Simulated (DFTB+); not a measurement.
DFTB+ input (SCC-DFTB): The folder sk holds the Slater-Koster set scc that CP2K ships.

```
Geometry = xyzFormat {
5

C      0.66635149    -0.08229039     0.02948477
C     -0.57464739     0.07096549    -0.02542704
H      1.73846136    -0.21468951     0.07692356
H     -1.02215701     1.01799782    -0.36525859
H     -1.26652897    -0.73535889     0.26398866
}
Hamiltonian = DFTB {
  SCC = Yes
  SCCTolerance = 1e-8
  MaxSCCIterations = 300
  Charge = 1
  SlaterKosterFiles = Type2FileNames {
    Prefix = "sk/"
    Separator = ""
    Suffix = ".spl"
    LowerCaseTypeName = Yes
  }
  MaxAngularMomentum {
    C = "p"
    H = "s"
  }
  Filling = Fermi { Temperature [K] = 0 }
}
ParserOptions { ParserVersion = 14 }
```

Output:

```
|===============================================================================
|
|  DFTB+ development version
|
|  Copyright (C) 2006 - 2025  DFTB+ developers group
|
|===============================================================================
|
|  When publishing results obtained with DFTB+, please cite the following
|  reference:
|
|    Recent Developments in DFTB+, a Software Package for Efficient Atomistic
|    Quantum Mechanical Simulations, J. Phys. Chem. A 129, 5373−5390 (2025).
|    [https://doi.org/10.1021/acs.jpca.5c01146]
|
|  You should also cite additional publications crediting the parametrization
|  data you use. Please consult the documentation of the SK-files for the
|  references.
|
|===============================================================================

Reading input file 'dftb_in.hsd'
Parser version: 14

--------------------------------------------------------------------------------
Reading SK-files:
./sk/cc.spl
./sk/ch.spl
./sk/hh.spl
Done.

Processed input in HSD format written to 'dftb_pin.hsd'

Starting initialization...
--------------------------------------------------------------------------------
WARNING!
-> Dipole printed for a charged system : origin dependent quantity
Mode:                        Static calculation
Self consistent charges:     Yes
SCC-tolerance:                 0.100000E-07
Max. scc iterations:                    300
Shell resolved Hubbard:      No
Spin polarisation:           No
Nr. of up electrons:             5.000000
Nr. of down electrons:           5.000000
Periodic boundaries:         No
Electronic solver:           Relatively robust
Mixer:                       Broyden mixer
Mixing parameter:                  0.200000
Nr. of chrg. vec. in memory:            300
Max. SCC-cycles:                        300
Electronic temperature:              0.100000E-07 H      0.272114E-06 eV
Initial charges:             Set automatically (system chrg:   0.100E+01)
Included shells:             C:  s, p
                             H:  s
Extra options:
                             Mulliken analysis

--------------------------------------------------------------------------------

***  Geometry step: 0

 iSCC Total electronic   Diff electronic      SCC error
    1   -0.42542558E+01    0.00000000E+00    0.69650944E+00
    2   -0.42583142E+01   -0.42542558E+01    0.48874464E+00
    3   -0.42622791E+01   -0.40584892E-02    0.18710510E-01
    4   -0.42623411E+01   -0.39648993E-02    0.62629766E-02
    5   -0.42623438E+01   -0.61915777E-04    0.43420270E-02
    6   -0.42623442E+01   -0.26958547E-05    0.30021297E-04
    7   -0.42623442E+01   -0.45785648E-06    0.24007615E-06
>> Charges saved for restart in charges.bin
    8   -0.42623442E+01   -0.22697400E-10    0.45189052E-09

Total Energy:                       -4.1091617509 H         -111.8160 eV
Extrapolated to 0K:                 -4.1091617509 H         -111.8160 eV
Total Mermin free energy:           -4.1091617509 H         -111.8160 eV
Force related energy:               -4.1091617509 H         -111.8160 eV

 Fermi distribution function

Calculation with static geometry

********************************************************************************
 iSCC Total electronic   Diff electronic      SCC error
    8   -0.42623442E+01   -0.22697400E-10    0.45189052E-09
********************************************************************************

 Total charge:     1.00000000

 Atomic gross charges (e)
 Atom           Charge
    1       0.26832926
    2      -0.11928717
    3       0.26002088
    4       0.29546852
    5       0.29546852

Nr. of electrons (up):     10.00000000
Atom populations (up)
 Atom       Population
    1       3.73167074
    2       4.11928717
    3       0.73997912
    4       0.70453148
    5       0.70453148

l-shell populations (up)
 Atom Sh.   l       Population
    1   1   0       1.34446966
    1   2   1       2.38720108
    2   1   0       1.25963316
    2   2   1       2.85965401
    3   1   0       0.73997912
    4   1   0       0.70453148
    5   1   0       0.70453148

Orbital populations (up)
 Atom Sh.   l   m       Population  Label
    1   1   0   0       1.34446966  s
    1   2   1  -1       0.46294780  p_y
    1   2   1   0       0.96142498  p_z
    1   2   1   1       0.96282830  p_x
    2   1   0   0       1.25963316  s
    2   2   1  -1       0.94500823  p_y
    2   2   1   0       0.96232264  p_z
    2   2   1   1       0.95232314  p_x
    3   1   0   0       0.73997912  s
    4   1   0   0       0.70453148  s
    5   1   0   0       0.70453148  s

Fermi level:                        -0.5363069846 H          -14.5937 eV
Band energy:                        -7.4120512472 H         -201.6922 eV
TS:                                  0.0000000000 H            0.0000 eV
Band free energy (E-TS):            -7.4120512472 H         -201.6922 eV
Extrapolated E(0K):                 -7.4120512472 H         -201.6922 eV
Input / Output electrons (q):     10.0000000000     10.0000000000

Energy H0:                          -4.4081300648 H         -119.9513 eV
Energy SCC:                          0.1457858500 H            3.9670 eV
Total Electronic energy:            -4.2623442148 H         -115.9843 eV
Repulsive energy:                    0.1531824638 H            4.1683 eV
Total energy:                       -4.1091617509 H         -111.8160 eV
Extrapolated to 0:                  -4.1091617509 H         -111.8160 eV
Total Mermin free energy:           -4.1091617509 H         -111.8160 eV
Force related energy:               -4.1091617509 H         -111.8160 eV

Non-constrained calculation

SCC converged

Warning: dipole moment is not defined absolutely!
Dipole moment:    0.04374951   -0.00540280    0.00193584 au
Dipole moment:    0.11120018   -0.01373255    0.00492041 Debye
```

The dipole moment of an ion depends on the origin.
